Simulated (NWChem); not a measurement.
**C4H5N (pyrrole) at 6 levels**

We compute a comparison of 6 runs (BLYP/def2-SVP, PBE/def2-SVP, SVWN5/def2-SVP, MP2/def2-SVP, CCSD/def2-SVP, CCSD(T)/def2-SVP) of C4H5N (pyrrole). 

Program for the calculation: NWChem 7.3.0.

1 further run of the same task is left out (set aside as unsound or not needed).

**What is known from experiment.**

Electron energy loss spectroscopy of the gas, at a resolution of 18 meV, places the N-H stretch $\nu_1$, the stiffest mode, at 437 meV and the N-H out-of-plane bend $\nu_{16}$, the softest, at 59 meV [2]. The C-H out-of-plane bends $\nu_{11}$, $\nu_{13}$ and $\nu_{14}$ form a group centred near 89 meV [2], a value for the unresolved group and not for a separately resolved mode. The stretch is an anharmonic fundamental, and a harmonic calculation should come out higher by roughly 20 meV.

Excitation curves of the vibrations in the same experiment show temporary anion resonances centred at about 2.45 eV, assigned to $\pi_1^*(b_1)$, and 3.5 eV, assigned to $\pi_2^*(a_2)$ [2]. These are electron attachment energies above the vacuum level; they lie in the continuum and are not to be equated with virtual orbital energies.

The positron binding energy is $165 \pm 10$ meV, from energy-resolved annihilation in the gas, where binding shifts the C-H stretch resonance down to a peak near 0.2 eV [1]. Significant annihilation also occurs over a broad range without fundamental modes, which makes the fit less certain [1].

Sources

[1] "Positron annihilation and binding in aromatic and other ring molecules" (2023, arXiv:2312.02779)
[2] "Coupling of distant parts of pyrrole molecule through virtual and resonant states" (2022, arXiv:2208.13539)

This is context; the session makes no direct comparison.

### 1 The molecule

C4H5N has 10 atoms, charge 0, and is taken as a singlet. SMILES: `c1cc[nH]c1`. The C1–H6 distance was set to 2.373 Å, away from the relaxed value. At this shape a bond of the SMILES string is far longer than usual.

Bond lengths: C1–C2 1.417 Å, C2–C3 1.371 Å, C3–N4 1.363 Å, C1–C5 1.371 Å, N4–C5 1.363 Å, C2–H7 1.079 Å, C3–H8 1.078 Å, N4–H9 1.003 Å, C5–H10 1.078 Å. Some angles: C1–C2–C3 107.3°, C2–C1–C5 107.3°, C2–C3–N4 107.7°, C3–N4–C5 110.0°, C1–C5–N4 107.7°, C1–C2–H7 126.9°, C3–C2–H7 125.7°, C2–C3–H8 131.0°, N4–C3–H8 121.3°, C3–N4–H9 125.0°.

### 2 A single-point energy at BLYP/def2-SVP (run 1)

Contents of c4h5n.xyz:

```xyz
10

C     -0.019451    -0.065079     0.081629
C      0.346149    -1.383579     0.448229
C     -0.313751    -1.681479     1.612629
N     -1.059451    -0.593079     1.956429
C     -0.890151     0.397121     1.034629
H      0.721300     1.143400    -1.821400
H      1.017449    -2.040979    -0.081371
H     -0.311651    -2.573479     2.217729
H     -1.645951    -0.530179     2.767729
H     -1.397851     1.343421     1.128729
```

Contents of c4h5n.nw:

```
start c4h5n
memory 2200 mb
geometry units angstrom noautosym nocenter noautoz
   load c4h5n.xyz
end
basis spherical bse
   * library def2-SVP
end
dft
   xc becke88 lyp
   mult 1
   grid fine
   convergence energy 1e-08
   maxiter 100
   mulliken
end
task dft energy
```

Run with:

```sh
$ nwchem c4h5n.nw > c4h5n.out
```

Log:

```text
[...]
          Wavefunction type:  closed shell.
          No. of atoms     :    10
          No. of electrons :    36
[...]
          Charge           :     0
          Spin multiplicity:     1
[...]
          AO basis - number of functions:    95
[...]
              XC Information
              --------------
                    Becke 1988 Exchange Functional  1.000
              Lee-Yang-Parr Correlation Functional  1.000
[...]
 d= 0,ls=0.0,diis     1   -209.6727832075 -3.68D+02  1.70D-02  5.30D-01     1.4
[...]
 d= 0,ls=0.0,diis    16   -209.7516373387 -8.01D-09  2.58D-07  1.56D-09    18.2
         Total DFT energy =     -209.751637338658
      One electron energy =     -595.214285913974
           Coulomb energy =      257.286194471586
    Exchange-Corr. energy =      -30.206887218143
 Nuclear repulsion energy =      158.383341321873
[...]
      Total Density - Mulliken Population Analysis
     ---------------------------------------------
    Atom       Charge   Shell Charges
 -----------   ------   -------------------------------------------------------
    1 C    6     5.98   1.99  0.95  0.25  1.95  0.81  0.03
    2 C    6     6.02   1.98  0.91  0.30  2.14  0.66  0.03
    3 C    6     5.96   1.98  0.91  0.23  2.13  0.65  0.05
    4 N    7     6.99   1.99  1.01  0.32  2.53  1.12  0.03
    5 C    6     6.00   1.98  0.91  0.24  2.13  0.68  0.05
    6 H    1     1.06   0.49  0.56  0.00
    7 H    1     1.03   0.76  0.25  0.02
    8 H    1     1.03   0.76  0.25  0.02
    9 H    1     0.90   0.74  0.12  0.04
   10 H    1     1.02   0.76  0.24  0.02
[...]
```

Run time: 19 s. Hardware: 1 thread of AMD EPYC 9R45 (Zen 5), shared host; peak memory 0.12 GiB.

### 3 A single-point energy at PBE/def2-SVP (run 2)

Contents of c4h5n.nw:

```
start c4h5n
title "C4H5N energy"
memory total 2200 mb
geometry units angstrom noautosym nocenter noautoz
C     -0.019451    -0.065079     0.081629
C      0.346149    -1.383579     0.448229
C     -0.313751    -1.681479     1.612629
N     -1.059451    -0.593079     1.956429
C     -0.890151     0.397121     1.034629
H      0.721300     1.143400    -1.821400
H      1.017449    -2.040979    -0.081371
H     -0.311651    -2.573479     2.217729
H     -1.645951    -0.530179     2.767729
H     -1.397851     1.343421     1.128729
end
basis spherical bse
* library def2-SVP
end
dft
xc xpbe96 cpbe96
grid fine
convergence energy 1e-08
maxiter 100
mulliken
noprint "final vectors analysis"
end
task dft energy
```

Run with:

```sh
$ nwchem c4h5n.nw > c4h5n.out
```

Log:

```text
[...]
          Wavefunction type:  closed shell.
          No. of atoms     :    10
          No. of electrons :    36
[...]
          Charge           :     0
          Spin multiplicity:     1
[...]
          AO basis - number of functions:    95
[...]
              XC Information
              --------------
          PerdewBurkeErnzerhof Exchange Functional  1.000
            Perdew 1991 LDA Correlation Functional  1.000 local
           PerdewBurkeErnz. Correlation Functional  1.000 non-local
[...]
 d= 0,ls=0.0,diis     1   -209.5079583503 -3.68D+02  1.60D-02  4.78D-01     1.5
[...]
 d= 0,ls=0.0,diis    14   -209.5761366884 -4.93D-09  9.77D-07  2.37D-08    16.4
         Total DFT energy =     -209.576136688379
      One electron energy =     -595.193904501189
           Coulomb energy =      257.243926055471
    Exchange-Corr. energy =      -30.009499564534
 Nuclear repulsion energy =      158.383341321873
[...]
      Total Density - Mulliken Population Analysis
     ---------------------------------------------
    Atom       Charge   Shell Charges
 -----------   ------   -------------------------------------------------------
    1 C    6     6.01   1.99  0.94  0.25  1.93  0.86  0.03
    2 C    6     6.08   1.98  0.91  0.32  2.12  0.72  0.03
    3 C    6     5.96   1.98  0.91  0.22  2.12  0.67  0.05
    4 N    7     7.06   1.99  1.00  0.37  2.50  1.18  0.03
    5 C    6     6.00   1.98  0.91  0.24  2.12  0.70  0.05
    6 H    1     1.04   0.48  0.55  0.00
    7 H    1     1.00   0.75  0.22  0.02
    8 H    1     1.00   0.75  0.22  0.02
    9 H    1     0.88   0.73  0.10  0.04
   10 H    1     0.99   0.75  0.22  0.02
[...]
```

Wall time 17 s (1 thread of AMD EPYC 9R45 (Zen 5), shared host); peak memory 0.12 GiB.

### 4 The energy at SVWN5/def2-SVP (run 3)

Contents of nw.nw:

```
start nw
memory stack 880 mb heap 220 mb global 1100 mb
geometry noautosym nocenter noautoz
  C       -0.019451      -0.065079       0.081629
  C        0.346149      -1.383579       0.448229
  C       -0.313751      -1.681479       1.612629
  N       -1.059451      -0.593079       1.956429
  C       -0.890151       0.397121       1.034629
  H        0.721300       1.143400      -1.821400
  H        1.017449      -2.040979      -0.081371
  H       -0.311651      -2.573479       2.217729
  H       -1.645951      -0.530179       2.767729
  H       -1.397851       1.343421       1.128729
end
basis spherical bse
  C library def2-SVP
  N library def2-SVP
  H library def2-SVP
end
dft
  xc slater vwn_5
  grid fine
  convergence energy 1e-08
  iterations 100
  mulliken
  noprint "final vectors analysis"
end
task dft
```

Run with:

```sh
$ nwchem nw.nw > nw.out
```

Log:

```text
[...]
          Wavefunction type:  closed shell.
          No. of atoms     :    10
          No. of electrons :    36
[...]
          Charge           :     0
          Spin multiplicity:     1
[...]
          AO basis - number of functions:    95
[...]
              XC Information
              --------------
                        Slater Exchange Functional  1.000 local
                      VWN V Correlation Functional  1.000 local
[...]
 d= 0,ls=0.0,diis     1   -207.9012395022 -3.66D+02  1.59D-02  7.68D-01     1.1
[...]
 d= 0,ls=0.0,diis    13   -207.9727309728 -4.00D-09  8.91D-07  1.06D-08     9.8
         Total DFT energy =     -207.972730972790
      One electron energy =     -595.209173508564
           Coulomb energy =      257.206463036447
    Exchange-Corr. energy =      -28.353361822546
 Nuclear repulsion energy =      158.383341321873
[...]
      Total Density - Mulliken Population Analysis
     ---------------------------------------------
    Atom       Charge   Shell Charges
 -----------   ------   -------------------------------------------------------
    1 C    6     6.01   1.98  0.92  0.27  1.94  0.86  0.03
    2 C    6     6.12   1.98  0.89  0.32  2.14  0.75  0.03
    3 C    6     6.00   1.98  0.89  0.22  2.14  0.71  0.05
    4 N    7     7.08   1.98  0.98  0.39  2.52  1.19  0.03
    5 C    6     6.04   1.98  0.89  0.24  2.14  0.74  0.05
    6 H    1     1.02   0.45  0.57  0.00
    7 H    1     0.96   0.72  0.22  0.02
    8 H    1     0.96   0.72  0.22  0.02
    9 H    1     0.85   0.70  0.10  0.04
   10 H    1     0.96   0.72  0.22  0.02
[...]
```

Wall time 11 s (1 thread of AMD EPYC 9R45 (Zen 5), shared host); peak memory 0.12 GiB.

Runs 4 to 5 aren't shown in full; the table further down has their settings and results.

### 5 The energy at CCSD(T)/def2-SVP (run 6)

Contents of input.nw:

```
start input
title "C4H5N"
memory stack 880 mb heap 220 mb global 1100 mb

geometry units angstroms noautosym nocenter noautoz
   C       -0.019451      -0.065079       0.081629
   C        0.346149      -1.383579       0.448229
   C       -0.313751      -1.681479       1.612629
   N       -1.059451      -0.593079       1.956429
   C       -0.890151       0.397121       1.034629
   H        0.721300       1.143400      -1.821400
   H        1.017449      -2.040979      -0.081371
   H       -0.311651      -2.573479       2.217729
   H       -1.645951      -0.530179       2.767729
   H       -1.397851       1.343421       1.128729
end

basis spherical bse
   * library def2-SVP
end

scf
   thresh 1e-08
   maxiter 80
   noprint "final vectors analysis"
end

ccsd
   freeze core 5
   maxiter 60
end

task ccsd(t)
```

Run with:

```sh
$ nwchem input.nw > input.out
```

Log:

```text
[...]
  functions       =    95
[...]
  wavefunction    = RHF
[...]
         Total SCF energy =   -208.433593829521
      One-electron energy =   -594.191699389382
      Two-electron energy =    227.374764237988
 Nuclear repulsion energy =    158.383341321873
        Time for solution =     11.2s
[...]
 Total MP2 energy:           -209.157866723277266
[...]
             energy      energy      error      ampl     ampl      Block
                                                time     time      time
[...]
 Total CCSD energy:           -209.204718198764368
[...]
 Total CCSD+T(CCSD) energy:           -209.246720651131881
[...]
 Total CCSD(T) energy:                -209.244524988529548
[...]
```

Run time: 2.3 min. Hardware: 1 thread of AMD EPYC 9R45 (Zen 5), shared host; peak memory 0.33 GiB.

### 6 Overview of the runs

```csv
run,level,integration grid,iteration cap,energy (Eh),wall time
1,BLYP/def2-SVP,fine,100,-209.751637,19 s
2,PBE/def2-SVP,fine,100,-209.576137,17 s
3,SVWN5/def2-SVP,fine,100,-207.972731,11 s
4,MP2/def2-SVP,–,80,-209.157867,14 s
5,CCSD/def2-SVP,–,80,-209.204718,1.8 min
6,CCSD(T)/def2-SVP,–,80,-209.244525,2.3 min
```

### 7 What came out

| quantity | value |
| --- | --- |
| run 6: total energy | -209.24452 Eh |
| run 6: correlation energy (5 core orbitals frozen) | -810.9 mEh |
| run 6: (T) correction | -39.81 mEh |

What this shows: Over runs 1, 2, 3 the dipole moment (its size) runs from 2.98 D (SVWN5/def2-SVP) to 3.30 D (BLYP/def2-SVP). Totals of different functionals can't be ranked against each other. In runs 1, 2, 3, 4, 5, 6 a closed-shell determinant meets a far-stretched bond, which it describes badly. All runs together took 5.2 min, the longest 2.3 min.
